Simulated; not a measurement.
According to DFT-PBEsol with PAW potentials, MgS in the rock salt structure (Fm-3m) relaxes to a = 5.182 Å. Mg has 6 nearest neighbours from 2.59 Å (octahedral); S has 6 nearest neighbours from 2.59 Å (octahedral). Against the elements it lies at -1.49 eV/atom, with no fitted shifts.

It is gapped at this level: 2.73 eV (indirect). The valence maximum lies at Γ and the conduction minimum at X (3 equivalent valleys). The screened hybrid HSE06 puts the gap at 3.83 eV. Electrons at the band edge weigh 0.29, 0.29, 0.53 mₑ (principal values).

An equation-of-state fit gives a bulk modulus of 78.1 GPa. The relaxed-ion elastic constants in GPa are C11 = 153, C12 = 40.9, C44 = 54.2. The elastic constants imply a Debye temperature near 574 K. Perturbation theory gives ε∞ = 5.53. Letting the ions move raises it to ε0 = 14.8. Born charges are Mg +2.31, S -2.31 e. The phonon dispersion is stable (no imaginary branch). Without the LO–TO term the highest mode at Γ lies at 7.28 THz.

Measured, for comparison: a (Å) 5.188 [static lattice; 0 K; as given in Tamar Goldzak, Xiao Wang, Hong-Zhou Ye et al., The Journal of Chemical Physics (2022), arXiv:2208.04865] against 5.182; B₀ (GPa) 81.0 [static lattice; 0 K; as given in Tamar Goldzak, Xiao Wang, Hong-Zhou Ye et al., The Journal of Chemical Physics (2022), arXiv:2208.04865] against 78.1; ω_TO (cm⁻¹) 240 [temperature not stated; as given in Artem Chmeruk, Maribel Núñez-Valdez, Applied Physics A (2023), arXiv:2212.11645] against 243. The calculation is for a static lattice.

Symmetry was held in the PBEsol relaxation. The references are the lowest solids computed at this level, not always the standard phases.

Potentials: the earlier of the program's two PAW sets. The files were generated under PBE; for other functionals the program regenerates the frozen cores, and for LDA and PBEsol the local potential too.
